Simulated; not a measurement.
**Born effective charge (magnitude) of zinc-blende AlP: levels of theory against measurement**

Reference value: 2.28 e (measured, temperature not stated, not corrected to a static lattice, transverse charge, magnitude, sources range from 2.15 to 2.28; as tabulated in Bennetto and Vanderbilt (1996), arXiv:mtrl-th/9601002).

| level (code) | value (e) | cell (Å³/atom) | difference (%) |
|---|---|---|---|
| LDA | 2.22 | 20.05 | -2.6 |
| PBE | 2.25 | 20.88 | -1.3 |
| PBEsol | 2.23 | 20.46 | -2.2 |

With a margin of 5.7 % (twice that across the reference) picked here for doubts on the reference and the settings, and for temperature and zero-point motion, these levels can't be ranked. Within 10 %: LDA, PBE, PBEsol.

The reference has no zero-point or thermal correction, while the calculations are for a static lattice, so the differences are not the levels' errors alone.  Each level is taken at its own relaxed cell. The program's density-functional and Hartree–Fock values are scalar-relativistic unless marked +SOC, with PAW data made under PBE.

Differences are worked out from the printed values.

The program is a quantum-chemistry and plane-wave code.
